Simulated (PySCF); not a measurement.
**C2H2F2 (vinylidene fluoride): B3LYP/cc-pVDZ**

Aim: energy and one-electron properties of C2H2F2 (vinylidene fluoride). 

The calculation is run with PySCF 2.14.0.

4 further runs of the same task are left out: 4 set aside as unsound or not needed.

## (1) The system as given

The species is C2H2F2 (6 atoms), meant as a singlet with charge 0. SMILES: `C=C(F)F`. The shape is that of a PBE0-D4/def2-TZVP optimisation.

Bond lengths: C1–C2 1.315 Å, C2–F3 1.313 Å, C2–F4 1.313 Å, C1–H5 1.079 Å, C1–H6 1.079 Å. Angles: C1–C2–F3 125.2°, C1–C2–F4 125.2°, F3–C2–F4 109.6°, C2–C1–H5 119.7°, C2–C1–H6 119.7°, H5–C1–H6 120.6°.

## (2) The charge distribution at B3LYP/cc-pVDZ

The input, input.py:

```python
import numpy
from pyscf import gto, scf, dft, lo

molecule = gto.M(
    atom=[
    ('C', (-0.115900, 0.471000, -0.544400)),
    ('C', (0.105000, -0.394600, 0.420100)),
    ('F', (-0.454900, -0.363600, 1.607600)),
    ('F', (0.919200, -1.422100, 0.343000)),
    ('H', (0.394200, 0.360600, -1.488400)),
    ('H', (-0.805600, 1.284800, -0.384200)),
],
    verbose=3,
    basis='cc-pvdz',
    charge=0,
    max_memory=1860,
    spin=0,
)

mf = dft.RKS(molecule, xc='b3lyp')
mf.grids.level = 4
mf.conv_tol = 0.01
mf.kernel()

e_tot = mf.e_tot
print('Final energy', e_tot)
mf.analyze()
quad = mf.quad_moment()
occ = mf.mo_coeff[:, mf.mo_occ > 0]
iaos = lo.vec_lowdin(lo.iao.iao(molecule, occ), mf.get_ovlp())
c = iaos.T @ mf.get_ovlp() @ occ
pop_iao, q_iao = scf.hf.mulliken_pop(lo.iao.reference_mol(molecule), (c * mf.mo_occ[mf.mo_occ > 0]) @ c.T, numpy.eye(c.shape[0]), verbose=0)
print('IAO charges', numpy.round(q_iao, 4))
```

The run is started by

```
$ OMP_NUM_THREADS=1 python input.py
```

Q: Predict the results. Wanted: total energy; dipole moment; HOMO energy; LUMO energy; HOMO–LUMO gap.

Computed results:

At B3LYP/cc-pVDZ:

| quantity | value |
| --- | --- |
| total energy | -277.07725 Eh |
| dipole moment | 0.65 D |
| HOMO energy | -7.27 eV |
| LUMO energy | 0.69 eV |
| HOMO–LUMO gap | 7.96 eV |

Mulliken charges run from -0.12 on C1 to +0.27 on C2; they depend strongly on the basis. The measured dipole moment is 1.38 D (NIST CCCBDB); the computed value is 0.73 D (53 %) too low.

**Sources of the measured values.**

NIST CCCBDB quotes, for the gas: dipole moment 1.38 D.

A run of the PySCF calculation behind this (6 atoms in its input) took 11 s on one thread of Intel Xeon at 2.5 GHz (Skylake/Cascade Lake). The host was shared with other jobs, which can slow a run.
